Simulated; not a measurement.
# C2H2FNS: one molecule under many settings

Aim: run C2H2FNS under a spread of inputs, and see what each costs and gives.

Method: the settings change from run to run; program: unnamed code, Gaussian basis.

### 1 The molecule

An earlier PBE0-D4 in a triple-zeta def2 set relaxation fixed the geometry.

SMILES `FC1=NCS1`, 7 atoms, charge 0, spin multiplicity 1.

Atoms are counted from 1 here; the program's logs count them from 0.

Bond lengths: F1–C2 1.304 Å, C2–N3 1.267 Å, C2–S5 1.740 Å, N3–C4 1.461 Å, C4–S5 1.853 Å, C4–H6 1.089 Å, C4–H7 1.089 Å. Angles: F1–C2–N3 127.0°, F1–C2–S5 126.5°, N3–C2–S5 106.5°, C2–N3–C4 93.2°, N3–C4–S5 93.3°, N3–C4–H6 113.2°, N3–C4–H7 113.2°, S5–C4–H6 111.8°, S5–C4–H7 111.8°, H6–C4–H7 112.1°, C2–S5–C4 67.0°.

### 2 r2SCAN0/def2-TZVPP

Set apart from the defaults: D3(BJ) dispersion.

Input file in.yaml:

```yaml
crystal:
  periodic: [false, false, false]
  atoms:
    - {symbol: F, position_ang: [-1.061617, -2.118954, 0.356773]}
    - {symbol: C, position_ang: [-0.502878, -0.961315, 0.136035]}
    - {symbol: N, position_ang: [0.548263, -0.505760, 0.677234]}
    - {symbol: C, position_ang: [0.485667, 0.749053, -0.068008]}
    - {symbol: S, position_ang: [-1.060456, 0.264339, -0.966456]}
    - {symbol: H, position_ang: [0.328348, 1.618732, 0.568232]}
    - {symbol: H, position_ang: [1.323971, 0.885804, -0.749511]}
basis:
  gaussian: {orbitals: def2-TZVPP}
hamiltonian: {xc: {name: r2SCAN0}, dispersion: d3bj}
```

Launch:

```bash
$ dft run in.yaml --threads 2 --pin off --events-out ev --progress --plain --max-ram 4352MiB
```

Output:

```text
Warning: the engine holds no damping parameters fitted to this dispersion correction and functional, so the run takes those fitted to r2scan0 beside the three-body term, which d3bj leaves out (hamiltonian.dispersion, under Limitations)
Functional definition: r2SCAN0
  name "r2SCAN0"
  cite "Bursch, Neugebauer, Ehlert & Grimme, J. Chem. Phys. 156, 134105 (2022) doi:10.1063/5.0086040"
  cite "Furness, Kaplan, Ning, Perdew & Sun, J. Phys. Chem. Lett. 11, 8208 (2020) doi:10.1021/acs.jpclett.0c02405"
  cite "Furness, Kaplan, Ning, Perdew & Sun, J. Phys. Chem. Lett. 11, 9248 (2020) doi:10.1021/acs.jpclett.0c03077"
  parent r2scan
  parameter a = 0.25
  parameter k0 = 0.174
  parameter k1 = 0.065
  parameter a1 = 4.9479
  exchange = (1 - a)*r2scan_x(k0 = k0, k1 = k1, a1 = a1) + a*exact_x
  correlation = r2scan_c
1104 factors; their error is unknown
mean field evaluation 1: about -17138.9947 eV, gradient 5.5e1 eV
mean field evaluation 2: about -17124.1577 eV, gradient 9.4e1 eV
mean field evaluation 4: about -17145.4104 eV, gradient 6.4e0 eV
mean field evaluation 8: about -17145.4821 eV, gradient 1.8e-1 eV
mean field evaluation 16: about -17145.5030 eV, gradient 3.3e-4 eV
mean field -17145.50303526 eV, -630.0856149065 hartree, gradient 2.1e-5 eV, S^2 0.000000; 0 other end points of the search recorded, 0 dependent functions left out
reference -17145.50304193 eV, -630.0856151514 hartree; 23, 23 occupied and 171, 171 virtual orbitals, 1104 factors
Total energy: -17145.54718447 eV, -630.0872373602 hartree
```

Wall time 5.5 s (2 threads of Arm Neoverse V1, shared host).

### 3 BHLYP/STO-3G

Changes to in.yaml since step 2:

```diff
@@ -11,3 +11,3 @@
 basis:
-  gaussian: {orbitals: def2-TZVPP}
-hamiltonian: {xc: {name: r2SCAN0}, dispersion: d3bj}
+  gaussian: {orbitals: STO-3G}
+hamiltonian: {xc: {name: BHLYP}}
```

Launched as before.

Output:

```text
Functional definition: BHLYP
  name "BHLYP"
  cite "Becke, J. Chem. Phys. 98, 1372 (1993) doi:10.1063/1.464304"
  cite "Becke, Phys. Rev. A 38, 3098 (1988) doi:10.1103/PhysRevA.38.3098"
  cite "Lee, Yang & Parr, Phys. Rev. B 37, 785 (1988) doi:10.1103/PhysRevB.37.785"
  parameter a = 0.5
  exchange = (1 - a)*b88_x + a*exact_x
  correlation = lyp_c
417 factors; integrals over basis functions are off by at most 3.4e-5 eV
mean field evaluation 1: about -16936.0407 eV, gradient 3.6e1 eV
mean field evaluation 2: about -16935.4682 eV, gradient 4.2e1 eV
mean field evaluation 4: about -16939.9732 eV, gradient 1.4e0 eV
mean field evaluation 8: about -16940.0543 eV, gradient 3.1e-2 eV
mean field -16940.05428195 eV, -622.5355124806 hartree, gradient 2.9e-5 eV, S^2 0.000000; 0 other end points of the search recorded, 0 dependent functions left out
reference -16940.05437562 eV, -622.5355159227 hartree; 23, 23 occupied and 8, 8 virtual orbitals, 417 factors
Total energy: -16940.05437562 eV, -622.5355159227 hartree
```

Wall time 0.5 s (2 threads of Arm Neoverse V1, shared host).

### 4 wB97X-V/cc-pVTZ-DK

Changes to in.yaml since step 3:

```diff
@@ -11,3 +11,4 @@
 basis:
-  gaussian: {orbitals: STO-3G}
-hamiltonian: {xc: {name: BHLYP}}
+  gaussian: {orbitals: cc-pVTZ-DK}
+hamiltonian: {xc: {name: wB97X-V}}
+output: {forces: true}
```

Same command.

Output, cut to the lines that bear on the results:

```text
Functional definition: wB97X-V
  name "wB97X-V"
  cite "Mardirossian & Head-Gordon, Phys. Chem. Chem. Phys. 16, 9904 (2014) doi:10.1039/C3CP54374A"
  cite "Becke, J. Chem. Phys. 107, 8554 (1997) doi:10.1063/1.475007"
  cite "Vydrov & Van Voorhis, J. Chem. Phys. 133, 244103 (2010) doi:10.1063/1.3521275"
[...]
      + integral(e_c_pw_opposite_spin*poly(b97_u_opposite, cos0, cos1)) + vv10(b, c)
1060 factors; their error is unknown
218 factors; integrals over basis functions are off by at most 8.8e-6 eV
[...]
mean field -17180.23580004 eV, -631.3620204694 hartree, gradient 2.5e-5 eV, S^2 0.000000; 0 other end points of the search recorded, 0 dependent functions left out
[...]
reference -17180.23579868 eV, -631.3620204193 hartree; 23, 23 occupied and 159, 159 virtual orbitals, 1060 factors
Total energy: -17180.23579868 eV, -631.3620204193 hartree
Relativity: scalar
Atom 0 at    -1.061617    -2.118954     0.356773 Å, force    -0.144198    -0.279101     0.047641 eV/Å
Atom 1 at    -0.502878    -0.961315     0.136035 Å, force     0.189329     0.052622     0.112867 eV/Å
Atom 2 at     0.548263    -0.505760     0.677234 Å, force    -0.016023    -0.210341     0.102680 eV/Å
Atom 3 at     0.485667     0.749053    -0.068008 Å, force     0.046717     0.321902    -0.140535 eV/Å
Atom 4 at    -1.060456     0.264339    -0.966456 Å, force    -0.094354     0.127450    -0.143510 eV/Å
Atom 5 at     0.328348     1.618732     0.568232 Å, force     0.018754    -0.012813    -0.001796 eV/Å
Atom 6 at     1.323971     0.885804    -0.749511 Å, force    -0.000225     0.000281     0.022652 eV/Å
Dipole moment:    -0.002142     0.367738    -0.206122 e Å
```

It took 10 s on 2 threads of Arm Neoverse V1, shared host; peak memory 0.49 GiB.

Largest force 0.354 eV/Å, dipole 2.02 D.

### 5 revPBE0/aug-cc-pVDZ

Set apart from the defaults: charge -1, multiplicity 2, restricted open-shell orbitals, the search for lower states set to full.

Changes to in.yaml since step 4:

```diff
@@ -11,4 +11,7 @@
 basis:
-  gaussian: {orbitals: cc-pVTZ-DK}
-hamiltonian: {xc: {name: wB97X-V}}
+  gaussian: {orbitals: aug-cc-pVDZ}
+total_charge: -1
+magnetization: {spin_polarized: false, initial_magnetization: 1}
+hamiltonian: {xc: {name: revPBE0}}
+scf: {lower_state_search: full}
 output: {forces: true}
```

Same command.

Output, cut to the lines that bear on the results:

```text
Functional definition: revPBE0
  name "revPBE0"
  cite "Zhang & Yang, Phys. Rev. Lett. 80, 890 (1998) doi:10.1103/PhysRevLett.80.890"
  cite "Adamo & Barone, J. Chem. Phys. 110, 6158 (1999) doi:10.1063/1.478522"
  cite "Perdew, Burke & Ernzerhof, Phys. Rev. Lett. 77, 3865 (1996) doi:10.1103/PhysRevLett.77.3865"
[...]
1365 factors; integrals over basis functions are off by at most 4.9e-4 eV
[...]
mean field -17143.34548332 eV, -630.0063263351 hartree, gradient 2.5e-5 eV, S^2 0.750000; 16 other end points of the search recorded, 0 dependent functions left out
[...]
reference -17143.34552980 eV, -630.0063280431 hartree; 24, 23 occupied and 113, 114 virtual orbitals, 1365 factors
Total energy: -17143.34552980 eV, -630.0063280431 hartree
Atom 0 at    -1.061617    -2.118954     0.356773 Å, force    -0.555345    -1.318291     0.314217 eV/Å
Atom 1 at    -0.502878    -0.961315     0.136035 Å, force     0.355685     0.702424    -0.122395 eV/Å
Atom 2 at     0.548263    -0.505760     0.677234 Å, force     0.750244    -0.364263     0.767322 eV/Å
Atom 3 at     0.485667     0.749053    -0.068008 Å, force     0.528652     0.116769     0.337694 eV/Å
Atom 4 at    -1.060456     0.264339    -0.966456 Å, force    -1.318928     0.431073    -1.237327 eV/Å
Atom 5 at     0.328348     1.618732     0.568232 Å, force    -0.016425     0.316865     0.150891 eV/Å
Atom 6 at     1.323971     0.885804    -0.749511 Å, force     0.256118     0.115422    -0.210403 eV/Å
Dipole moment:    -1.103977    -1.691250     0.106278 e Å
```

It took 39 s on 2 threads of Arm Neoverse V1, shared host; peak memory 0.56 GiB.

Largest force 1.859 eV/Å.

### 6 SPW92/x2c-TZVPPall

Changes to in.yaml since step 5:

```diff
@@ -11,7 +11,3 @@
 basis:
-  gaussian: {orbitals: aug-cc-pVDZ}
-total_charge: -1
-magnetization: {spin_polarized: false, initial_magnetization: 1}
-hamiltonian: {xc: {name: revPBE0}}
-scf: {lower_state_search: full}
-output: {forces: true}
+  gaussian: {orbitals: x2c-TZVPPall}
+hamiltonian: {xc: {name: SPW92}}
```

Same command.

Output:

```text
Functional definition: SPW92
  name "SPW92"
  cite "Dirac, Proc. Camb. Phil. Soc. 26, 376 (1930) doi:10.1017/S0305004100016108"
  cite "Slater, Phys. Rev. 81, 385 (1951) doi:10.1103/PhysRev.81.385"
  cite "Perdew & Wang, Phys. Rev. B 45, 13244 (1992) doi:10.1103/PhysRevB.45.13244"
  exchange = slater_x
  correlation = pw_c
1081 factors; their error is unknown
mean field evaluation 1: about -17084.8447 eV, gradient 7.9e1 eV
mean field evaluation 2: about -16962.0906 eV, gradient 2.0e2 eV
mean field evaluation 4: about -17096.6293 eV, gradient 3.0e1 eV
mean field evaluation 8: about -17098.3697 eV, gradient 2.7e-1 eV
mean field evaluation 16: about -17098.3432 eV, gradient 4.2e-4 eV
mean field -17098.34319891 eV, -628.3525228865 hartree, gradient 1.1e-5 eV, S^2 0.000000; 0 other end points of the search recorded, 0 dependent functions left out
reference -17098.34322627 eV, -628.3525238920 hartree; 23, 23 occupied and 171, 171 virtual orbitals, 1081 factors
Total energy: -17098.34322627 eV, -628.3525238920 hartree
Relativity: scalar
```

It took 1.4 s on 2 threads of Arm Neoverse V1, shared host.

### 7 LC-wPBE/aug-cc-pVDZ

Set apart from the defaults: a point charge of 0.50 e beside it.

Changes to in.yaml since step 6:

```diff
@@ -11,3 +11,4 @@
 basis:
-  gaussian: {orbitals: x2c-TZVPPall}
-hamiltonian: {xc: {name: SPW92}}
+  gaussian: {orbitals: aug-cc-pVDZ, point_charges: [{charge: 0.50, position_ang: [4.022, 0.895, 0.439]}]}
+hamiltonian: {xc: {name: LC-wPBE}}
+output: {forces: true}
```

The command is unchanged.

Output, cut to the lines that bear on the results:

```text
Functional definition: LC-wPBE
  name "LC-wPBE"
  cite "Vydrov & Scuseria, J. Chem. Phys. 125, 234109 (2006) doi:10.1063/1.2409292"
  cite "Heyd & Scuseria, J. Chem. Phys. 120, 7274 (2004) doi:10.1063/1.1668634"
  cite "Ernzerhof & Perdew, J. Chem. Phys. 109, 3313 (1998) doi:10.1063/1.476928"
  cite "Perdew, Burke & Ernzerhof, Phys. Rev. Lett. 77, 3865 (1996) doi:10.1103/PhysRevLett.77.3865"
  parent pbe
[...]
1330 factors; their error is unknown
658 factors; integrals over basis functions are off by at most 1.8e-5 eV
[...]
mean field -17141.19864110 eV, -629.9274313387 hartree, gradient 1.3e-5 eV, S^2 0.000000; 0 other end points of the search recorded, 0 dependent functions left out
[...]
reference -17141.19864111 eV, -629.9274313390 hartree; 23, 23 occupied and 114, 114 virtual orbitals, 1330 factors
Total energy: -17141.19864111 eV, -629.9274313390 hartree
Atom 0 at    -1.061617    -2.118954     0.356773 Å, force    -0.116962    -0.227185     0.043896 eV/Å
Atom 1 at    -0.502878    -0.961315     0.136035 Å, force    -0.053911    -0.017559    -0.023803 eV/Å
Atom 2 at     0.548263    -0.505760     0.677234 Å, force     0.365693     0.080758     0.104514 eV/Å
Atom 3 at     0.485667     0.749053    -0.068008 Å, force    -0.435807    -0.044118    -0.122044 eV/Å
Atom 4 at    -1.060456     0.264339    -0.966456 Å, force     0.134138     0.138068    -0.000941 eV/Å
Atom 5 at     0.328348     1.618732     0.568232 Å, force    -0.022362     0.131770     0.130413 eV/Å
Atom 6 at     1.323971     0.885804    -0.749511 Å, force     0.141893     0.007249    -0.184505 eV/Å
Dipole moment:    -0.189107     0.343806    -0.258922 e Å
```

It took 3.4 s on 2 threads of Arm Neoverse V1, shared host.

Largest force 0.455 eV/Å, dipole 2.26 D.

### 8 BLYP/def2-mTZVPP

Options: atoms shaken by 0.03 Å, a point charge of 0.50 e beside it.

Input file in.yaml:

```yaml
crystal:
  periodic: [false, false, false]
  atoms:
    - {symbol: F, position_ang: [-1.056307, -2.130748, 0.320465]}
    - {symbol: C, position_ang: [-0.557180, -0.940290, 0.101098]}
    - {symbol: N, position_ang: [0.522322, -0.524774, 0.669024]}
    - {symbol: C, position_ang: [0.479368, 0.763411, -0.070599]}
    - {symbol: S, position_ang: [-1.090873, 0.255546, -0.914145]}
    - {symbol: H, position_ang: [0.351112, 1.666395, 0.573843]}
    - {symbol: H, position_ang: [1.302507, 0.914528, -0.761134]}
basis:
  gaussian: {orbitals: def2-mTZVPP, point_charges: [{charge: 0.50, position_ang: [5.568, -0.017, -0.184]}]}
hamiltonian: {xc: {name: BLYP}}
```

Same command.

Output:

```text
Functional definition: BLYP
  name "BLYP"
  cite "Becke, Phys. Rev. A 38, 3098 (1988) doi:10.1103/PhysRevA.38.3098"
  cite "Lee, Yang & Parr, Phys. Rev. B 37, 785 (1988) doi:10.1103/PhysRevB.37.785"
  parameter beta = 0.0042
  parameter a = 0.04918
  parameter b = 0.132
  parameter c = 0.2533
  parameter d = 0.349
  exchange = b88_x(beta = beta)
  correlation = lyp_c(a = a, b = b, c = c, d = d)
1038 factors; their error is unknown
mean field evaluation 1: about -17134.4520 eV, gradient 8.0e1 eV
mean field evaluation 2: about -17010.5070 eV, gradient 1.9e2 eV
mean field evaluation 4: about -17146.3911 eV, gradient 3.2e1 eV
mean field evaluation 8: about -17148.4095 eV, gradient 2.8e-1 eV
mean field evaluation 16: about -17148.3812 eV, gradient 1.6e-4 eV
mean field -17148.38119132 eV, -630.1913851908 hartree, gradient 5.2e-5 eV, S^2 0.000000; 0 other end points of the search recorded, 0 dependent functions left out
reference -17148.38145893 eV, -630.1913950252 hartree; 23, 23 occupied and 100, 100 virtual orbitals, 1038 factors
Total energy: -17148.38145893 eV, -630.1913950252 hartree
```

It took 1.4 s on 2 threads of Arm Neoverse V1, shared host.

### 9 wB97X/6-31G

Options: unrestricted orbitals, density fitting with def2-universal-jkfit.

Input file in.yaml:

```yaml
crystal:
  periodic: [false, false, false]
  atoms:
    - {symbol: F, position_ang: [-1.061617, -2.118954, 0.356773]}
    - {symbol: C, position_ang: [-0.502878, -0.961315, 0.136035]}
    - {symbol: N, position_ang: [0.548263, -0.505760, 0.677234]}
    - {symbol: C, position_ang: [0.485667, 0.749053, -0.068008]}
    - {symbol: S, position_ang: [-1.060456, 0.264339, -0.966456]}
    - {symbol: H, position_ang: [0.328348, 1.618732, 0.568232]}
    - {symbol: H, position_ang: [1.323971, 0.885804, -0.749511]}
basis:
  gaussian: {orbitals: 6-31G, fitting: {mean_field: def2-universal-jkfit}}
magnetization: {spin_polarized: true, initial_magnetization: 0}
hamiltonian: {xc: {name: wB97X}}
```

Launched as before.

Output, cut to the lines that bear on the results:

```text
Functional definition: wB97X
  name "wB97X"
  cite "Chai & Head-Gordon, J. Chem. Phys. 128, 084106 (2008) doi:10.1063/1.2834918"
  cite "Becke, J. Chem. Phys. 107, 8554 (1997) doi:10.1063/1.475007"
[...]
  # The coefficients of nought are those of the uniform gas.
[...]
      + exact_x_lr(omega)
[...]
      + integral(e_c_pw_opposite_spin*poly(b97_u_opposite, 1, cos1, cos2, cos3, cos4))
468 factors; integrals over basis functions are off by at most 3.7e-2 eV
468 factors; integrals over basis functions are off by at most 3.1e-7 eV
[...]
mean field -17141.70318904 eV, -629.9459731336 hartree, gradient 3.5e-5 eV, S^2 0.000000; 0 other end points of the search recorded, 0 dependent functions left out
reference -17141.70317087 eV, -629.9459724658 hartree; 23, 23 occupied and 30, 30 virtual orbitals, 468 factors
Total energy: -17141.70317087 eV, -629.9459724658 hartree
```

It took 3.2 s on 2 threads of Arm Neoverse V1, shared host.

⟨S²⟩ 0.000.

### 10 B3LYP5/cc-pVDZ

Changes to in.yaml since step 9:

```diff
@@ -11,4 +11,3 @@
 basis:
-  gaussian: {orbitals: 6-31G, fitting: {mean_field: def2-universal-jkfit}}
-magnetization: {spin_polarized: true, initial_magnetization: 0}
-hamiltonian: {xc: {name: wB97X}}
+  gaussian: {orbitals: cc-pVDZ}
+hamiltonian: {xc: {name: B3LYP5}}
```

Same command.

Output, cut to the lines that bear on the results:

```text
Functional definition: B3LYP5
  name "B3LYP5"
  cite "Stephens, Devlin, Chabalowski & Frisch, J. Phys. Chem. 98, 11623 (1994) doi:10.1021/j100096a001"
  cite "Becke, Phys. Rev. A 38, 3098 (1988) doi:10.1103/PhysRevA.38.3098"
  cite "Lee, Yang & Parr, Phys. Rev. B 37, 785 (1988) doi:10.1103/PhysRevB.37.785"
  cite "Vosko, Wilk & Nusair, Can. J. Phys. 58, 1200 (1980) doi:10.1139/p80-159"
[...]
806 factors; integrals over basis functions are off by at most 9.0e-4 eV
[...]
mean field -17143.27609903 eV, -630.0037765095 hartree, gradient 1.6e-5 eV, S^2 0.000000; 0 other end points of the search recorded, 0 dependent functions left out
reference -17143.27628647 eV, -630.0037833976 hartree; 23, 23 occupied and 61, 61 virtual orbitals, 806 factors
Total energy: -17143.27628647 eV, -630.0037833976 hartree
```

Run time: 1.4 s. Hardware: 2 threads of Arm Neoverse V1, shared host.

### 11 The runs in one table

```
              level  charge  multiplicity               geometry  functions  energy (eV)   time
 r2SCAN0/def2-TZVPP       0             1                relaxed        194   -17145.547  5.5 s
       BHLYP/STO-3G       0             1                relaxed         31   -16940.054  0.5 s
 wB97X-V/cc-pVTZ-DK       0             1                relaxed        182   -17180.236   10 s
revPBE0/aug-cc-pVDZ      -1             2                relaxed        137   -17143.346   39 s
 SPW92/x2c-TZVPPall       0             1                relaxed        194   -17098.343  1.4 s
LC-wPBE/aug-cc-pVDZ       0             1  relaxed, point charge        137   -17141.199  3.4 s
   BLYP/def2-mTZVPP       0             1   shaken, point charge        123   -17148.381  1.4 s
        wB97X/6-31G       0             1                relaxed         53   -17141.703  3.2 s
     B3LYP5/cc-pVDZ       0             1                relaxed         84   -17143.276  1.4 s
```

### 12 Summary of results

| quantity | value |
| --- | --- |
| runs | 9 |
| quickest | BHLYP/STO-3G, 0.5 s |
| slowest | revPBE0/aug-cc-pVDZ, 39 s |
| spread of total energies, same state and geometry | 240.2 eV |

**Reading.** revPBE0/aug-cc-pVDZ took 77 times as long as BHLYP/STO-3G. The jobs differ in tasks and options as well as level. Total energies at one charge and spin differ by 240 eV between levels, so only differences within one level mean anything. Some of these runs are scalar-relativistic and others not, which shifts the totals of all-electron atoms past neon by eV; core potentials, where a basis has them, take the core out of the total altogether. At the PBE0-D4/def2-TZVP geometry and in the same state, runs without warnings or point charges leave forces up to 0.35 eV/Å (wB97X-V/cc-pVTZ-DK).
